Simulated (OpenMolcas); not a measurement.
# A workflow on CH5BO (SMILES CBO), part 3 of 3

OpenMolcas 26.06. The steps go on from the part before.

### 6 The energy along one coordinate at MC-PDFT[tPBE](2,2)/ANO-RCC-VDZP (DKH2) (run 5)

Input file step5.inp:

```
>>> COPY $CurrDir/step2.RasOrb $Project.RasOrb
>>> ForEach K in (1, 2, 3, 4, 5, 6, 7, 8, 9)

&gateway
 coord
 $CurrDir/point$K.xyz
 basis
 ANO-RCC-VDZP
 group
 NoSym

&seward

&rasscf
 fileorb
 $Project.RasOrb
 spin
 1
 nactel
 2 0 0
 inactive
 11
 ras2
 2
 orblisting
 Nothing
 orbappear
 Compact

&mcpdft
 ksdft
 T:PBE
>>> EndDo
```

Launch:

```console
export MOLCAS_MEM=1860
pymolcas step5.inp > step5.log
```

The program printed:

```text
--- Start Module: gateway ---

                                              &GATEWAY

                       available to each process: 1.9 GB of memory, 1 thread

++    Symmetry information:
      ---------------------

                    Character Table for C1

                             E
                    a        1  x, y, xy, Rz, z, xz, Ry, yz, Rx, I
--

++    Basis set information:
      ----------------------

      Basis set label: C.ANO-RCC...3S2P1D.

      Electronic valence basis set:
      ------------------
      Associated Effective Charge   6.000000 au
      Associated Actual Charge      6.000000 au
      Nuclear Model: Point charge

      Shell  nPrim  nBasis  Cartesian Spherical Contaminant
         s      14       3        X
         p       9       2        X
         d       4       1                 X

      Basis set label: B.ANO-RCC...3S2P1D.

      Electronic valence basis set:
      ------------------
      Associated Effective Charge   5.000000 au
      Associated Actual Charge      5.000000 au
      Nuclear Model: Point charge

      Shell  nPrim  nBasis  Cartesian Spherical Contaminant
         s      14       3        X
         p       9       2        X
         d       5       1                 X

      Basis set label: O.ANO-RCC...3S2P1D.

      Electronic valence basis set:
      ------------------
      Associated Effective Charge   8.000000 au
      Associated Actual Charge      8.000000 au
      Nuclear Model: Point charge

      Shell  nPrim  nBasis  Cartesian Spherical Contaminant
         s      14       3        X
         p       9       2        X
         d       4       1                 X

      Basis set label: H.ANO-RCC...2S1P.

      Electronic valence basis set:
      ------------------
      Associated Effective Charge   1.000000 au
      Associated Actual Charge      1.000000 au
      Nuclear Model: Point charge

      Shell  nPrim  nBasis  Cartesian Spherical Contaminant
         s       8       2        X
         p       4       1        X
--

++    Molecular structure info:
      -------------------------

                    ************************************************
                    **** Cartesian Coordinates / bohr, angstrom ****
                    ************************************************

     Center  Label                x              y              z                     x              y              z
        1      C1              -1.349229       1.245651      -0.646581             -0.713981       0.659170      -0.342156
        2      B2               0.781249      -0.550345       0.307353              0.413419      -0.291230       0.162644
        3      O3               0.274613      -3.041382       0.638811              0.145319      -1.609430       0.338044
[... 4 lines of this table left out ...]
        8      H8               1.706081      -3.986434       1.228594              0.902819      -2.109530       0.650144

                    ***************************************
                    *    InterNuclear Distances / bohr    *
                    ***************************************

               1 C1            2 B2            3 O3            4 H4            5 H5            6 H6
    1 C1       0.000000
    2 B2       2.945254        0.000000
    3 O3       4.761065        2.563554        0.000000
    4 H4       1.855710        4.056534        4.969722        0.000000
    5 H5       2.070845        4.143413        6.129841        3.193933        0.000000
    6 H6       2.070798        4.143217        6.129534        3.194011        3.293004        0.000000
    7 H7       4.577905        2.280497        4.170826        6.091830        5.211236        5.211973
    8 H8       6.342390        3.675691        1.813854        6.752262        7.568999        7.569154

               7 H7            8 H8
    7 H7       0.000000
    8 H8       4.384523        0.000000

                    *******************************************
                    *    InterNuclear Distances / angstrom    *
                    *******************************************

               1 C1            2 B2            3 O3            4 H4            5 H5            6 H6
    1 C1       0.000000
    2 B2       1.558562        0.000000
    3 O3       2.519447        1.356574        0.000000
    4 H4       0.982000        2.146625        2.629864        0.000000
    5 H5       1.095844        2.192600        3.243772        1.690156        0.000000
    6 H6       1.095819        2.192496        3.243610        1.690198        1.742583        0.000000
    7 H7       2.422523        1.206787        2.207106        3.223658        2.757668        2.758057
    8 H8       3.356248        1.945092        0.959850        3.573143        4.005342        4.005424

               7 H7            8 H8
    7 H7       0.000000
    8 H8       2.320189        0.000000

[... 166 lines left out ...]
      Convergence after 10 iterations
[... 12 lines left out ...]
      conf/sym  11     Coeff  Weight
[... 14 lines left out ...]
      RASSCF energy for state  1                   -140.51019027
[... 42 lines left out ...]
      Dipole Moment (debye):
[... 105 lines left out ...]
      Wave function energy weight                0.00
[... 279 lines left out ...]
      Nuclear repulsion energy =   66.59128928
[... 89 lines left out ...]
      printout of CI-coefficients larger than  0.05 for root  1
[... 9 lines left out ...]
      *                                                    Final results                                                     *
[... 19 lines left out ...]
::    RASSCF root number  1 Total energy:   -140.52137680
[... 79 lines left out ...]
      Spin density orbitals for root   1 are written to the SPDORB.1 file
[... 117 lines left out ...]
      Total MCPDFT energy for state   1                                  -141.15991911
[... 296 lines left out ...]
      Convergence after 10 iterations
[... 12 lines left out ...]
      conf/sym  11     Coeff  Weight
[... 14 lines left out ...]
      RASSCF energy for state  1                   -140.51710298
[... 42 lines left out ...]
      Dipole Moment (debye):
[... 105 lines left out ...]
      Wave function energy weight                0.00
[... 279 lines left out ...]
      Nuclear repulsion energy =   65.76303030
[... 89 lines left out ...]
      printout of CI-coefficients larger than  0.05 for root  1
[... 9 lines left out ...]
      *                                                    Final results                                                     *
[... 19 lines left out ...]
::    RASSCF root number  1 Total energy:   -140.49724410
[... 79 lines left out ...]
      Spin density orbitals for root   1 are written to the SPDORB.1 file
[... 117 lines left out ...]
      Total MCPDFT energy for state   1                                  -141.13354255
[... 297 lines left out ...]
      Convergence after 12 iterations
[... 12 lines left out ...]
      conf/sym  11     Coeff  Weight
[... 14 lines left out ...]
      RASSCF energy for state  1                   -140.46352459
[... 42 lines left out ...]
      Dipole Moment (debye):
[... 103 lines left out ...]
      Wave function energy weight                0.00
[... 277 lines left out ...]
      Nuclear repulsion energy =   64.75078637
[... 89 lines left out ...]
      printout of CI-coefficients larger than  0.05 for root  1
[... 9 lines left out ...]
      *                                                    Final results                                                     *
[... 19 lines left out ...]
::    RASSCF root number  1 Total energy:   -140.42488306
[... 77 lines left out ...]
      Spin density orbitals for root   1 are written to the SPDORB.1 file
[... 117 lines left out ...]
      Total MCPDFT energy for state   1                                  -141.05437480
[... 294 lines left out ...]
      Convergence after 10 iterations
[... 12 lines left out ...]
      conf/sym  11     Coeff  Weight
[... 14 lines left out ...]
      RASSCF energy for state  1                   -140.39173215
[... 42 lines left out ...]
      Dipole Moment (debye):
[... 103 lines left out ...]
      Wave function energy weight                0.00
[... 277 lines left out ...]
      Nuclear repulsion energy =   63.74882715
[... 89 lines left out ...]
      printout of CI-coefficients larger than  0.05 for root  1
[... 9 lines left out ...]
      *                                                    Final results                                                     *
[... 19 lines left out ...]
::    RASSCF root number  1 Total energy:   -140.36858259
[... 77 lines left out ...]
      Spin density orbitals for root   1 are written to the SPDORB.1 file
[... 117 lines left out ...]
      Total MCPDFT energy for state   1                                  -140.98560866
[... 294 lines left out ...]
      Convergence after  8 iterations
[... 12 lines left out ...]
      conf/sym  11     Coeff  Weight
[... 14 lines left out ...]
      RASSCF energy for state  1                   -140.35830224
[... 42 lines left out ...]
      Dipole Moment (debye):
[... 11 lines left out ...]
      LoProp population analysis for root number:  1
      -----------------------------------------------

++    LoProp analysis:
      ----------------

++    Static properties:
      ------------------

      LoProp Charges per center

                   C1       B2       O3       H4       H5       H6       H7       H8
      Nuclear      6.0000   5.0000   8.0000   1.0000   1.0000   1.0000   1.0000   1.0000
      Electronic  -6.3124  -4.6663  -8.5401  -1.0053  -0.8893  -0.8893  -1.0475  -0.6498

      Total       -0.3124   0.3337  -0.5401  -0.0053   0.1107   0.1107  -0.0475   0.3502
--

      Natural Bond Order analysis for root number:  1

++    Natural Bond Order analysis
      ---------------------------
      Based on LoProp computed density
      -------------------------------------------------------------------------------------
      Atom A       Atom B       Bond Order
      -------------------------------------------------------------------------------------
      NBO located      0.998 non-bonded electrons on atom C1
      NBO located      0.992 non-bonded electrons on atom B2
      NBO located      0.998 non-bonded electrons on atom O3
      The remaining   11.226 electrons are to be considered as diffuse
--

--

      Average orbitals are written to the RASORB file
      Natural orbitals for root   1 are written to the RASORB.1 file
      Spin density orbitals for root   1 are written to the SPDORB.1 file

--- Stop Module: rasscf /rc=_RC_ALL_IS_WELL_ ---
--- Module rasscf spent 1 second ---

--- Start Module: mcpdft ---

                                              &MCPDFT

                       available to each process: 1.9 GB of memory, 1 thread

 ###############################################################################
 ###    WARNING: Deprecation warning: KSDF should be replaced                ###
 ###    with FUNC keyword                                                    ###
 ###############################################################################

++    Wave function specifications:
      -----------------------------

      Number of closed shell electrons          22
      Number of electrons in active shells       2
      Max number of holes in RAS1 space          0
      Max nr of electrons in RAS3 space          0
      Number of inactive orbitals               11
      Number of active orbitals                  2
      Number of secondary orbitals              54
      Spin quantum number                      0.0
      State symmetry                             1
      Number of CSFs                             3
      Number of RASSCF root(s) available         1
--

++    Orbital specifications:
      -----------------------

      Symmetry species                           1
                                                 a
      Frozen orbitals                            0
      Inactive orbitals                         11
      Active orbitals                            2
      RAS1 orbitals                              0
      RAS2 orbitals                              2
      RAS3 orbitals                              0
      Secondary orbitals                        54
      Deleted orbitals                           0
      Number of basis functions                 67
--

++    MCPDFT specifications:
      ----------------------

      Cholesky decomposition                     Off
      Type of calculation                        MC-PDFT
      On-Top Functional                          T:PBE
      Exchange scaling factor                    1.00
      Correlation scaling factor                 1.00
      Wave function energy weight                0.00
--

      Numerical integration parameters
      --------------------------------
      Radial quadrature type:                         MHL
      Size of radial grid:                            75
      Lebedev angular grid:                           29
      Angular grid pruned with the crowding factor:  3.00E+00
                                 and fading factor:  6.00E+00
      Screening threshold for integral computation:   1.00E-11
      Radial quadrature accuracy:                     1.00E-25
      Maximum batch size:                             128
      AO values are stored on disk

++    DFT functional specifications:
      ------------------------------
      Using Libxc version: 6.2.2
      Please cite the following reference:
      S. Lehtola, C. Steigemann, M. J.T. Oliveira, and M. A.L. Marques.,  SoftwareX 7, 1–5 (2018) doi:10.1016/j.softx.2017.11.002

      * Perdew, Burke & Ernzerhof
        - J. P. Perdew, K. Burke, and M. Ernzerhof.,  Phys. Rev. Lett. 77, 3865 (1996) doi:10.1103/PhysRevLett.77.3865
        - J. P. Perdew, K. Burke, and M. Ernzerhof.,  Phys. Rev. Lett. 78, 1396 (1997) doi:10.1103/PhysRevLett.78.1396
      * Perdew, Burke & Ernzerhof
        - J. P. Perdew, K. Burke, and M. Ernzerhof.,  Phys. Rev. Lett. 77, 3865 (1996) doi:10.1103/PhysRevLett.77.3865
        - J. P. Perdew, K. Burke, and M. Ernzerhof.,  Phys. Rev. Lett. 78, 1396 (1997) doi:10.1103/PhysRevLett.78.1396
--
   File JOBOLD not found -- use JOBIPH.
      The MO-coefficients are taken from the file:
      JOBIPH
 Reference MC-SCF energies taken from JOBIPH

++    MC-PDFT RESULTS, STATE 0001
      ---------------------------

      MCSCF reference energy                                             -140.35830224

      Integrated total density:                                                 24.000
      Integrated alpha density before functional transformation:                12.000
      Integrated  beta density before functional transformation:                12.000
      Integrated alpha density  after functional transformation:                12.958
      Integrated  beta density  after functional transformation:                11.042
      Integrated alpha tau     before functional transformation:                 0.000
      Integrated  beta tau     before functional transformation:                 0.000
      Integrated alpha tau      after functional transformation:                 0.000
      Integrated  beta tau      after functional transformation:                 0.000
      NOTE:
      Densities after transformation are intermediate quantities
      and should not be interpreted as real spin densities

      Exchange energy scaling factor                                          1.000000
      Correlation energy scaling factor                                       1.000000

      Integrated alpha exchange energy                                       -9.867255
      Integrated beta  exchange energy                                       -9.123992
      Integrated  correlation   energy                                       -0.725465

      Nuclear Repulsion energy                                             63.16953871
      CASSCF contribution energy                                         -121.25532485
      On-top energy                                                       -19.71671123

      Total MCPDFT energy for state   1                                  -140.97203609
--

::    MCPDFT root number  1 Total energy:   -140.97203609

--- Stop Module: mcpdft /rc=_RC_ALL_IS_WELL_ ---
--- Module mcpdft spent 1 second ---

>>> END FOREACH

.##################.
.# Happy landing! #.
.##################.

    Timing: Wall=63.01 User=54.05 System=8.74
```

Run time: 63 s. Hardware: 1 thread of Intel Xeon 6975P-C (Granite Rapids), shared host; peak memory 0.43 GiB.

The scan, from its lowest point:

| H4–C1 (Å) | energy (kJ/mol) |
| --- | --- |
| 0.982 | 27.1 |
| 1.092 | 0.0 |
| 1.201 | 13.4 |
| 1.365 | 69.3 |
| 1.583 | 164.4 |
| 1.856 | 277.1 |
| 2.183 | 379.8 |
| 2.620 | 457.7 |
| 3.275 | 493.3 |

### 7 Summary of results

The summary covers parts 1 to 3.

| quantity | value |
| --- | --- |
| run 1, HF/ANO-RCC-MB: total energy | -140.29793 Eh |
| run 1, HF/ANO-RCC-MB: dipole moment | 1.31 D |
| run 1, HF/ANO-RCC-MB: HOMO energy | -13.32 eV |
| run 1, HF/ANO-RCC-MB: LUMO energy | 3.91 eV |
| run 1, HF/ANO-RCC-MB: HOMO–LUMO gap | 17.23 eV |
| run 2, CASSCF(2,2)/ANO-RCC-VDZP: total energy | -140.52137 Eh |
| run 2, CASSCF(2,2)/ANO-RCC-VDZP: dipole moment (CASSCF density) | 1.17 D |
| run 3, CASPT2(2,2)/ANO-RCC-VDZP: lowest energy of the scan | -140.93935 Eh |
| run 4, SC-NEVPT2(2,2)/ANO-RCC-VDZP: lowest energy of the scan | -140.93664 Eh |
| run 5, MC-PDFT[tPBE](2,2)/ANO-RCC-VDZP: lowest energy of the scan | -141.15992 Eh |

In words: Mulliken charges (run 2, CASSCF(2,2)/ANO-RCC-VDZP) run from -0.31 on O3 to +0.42 on B2.
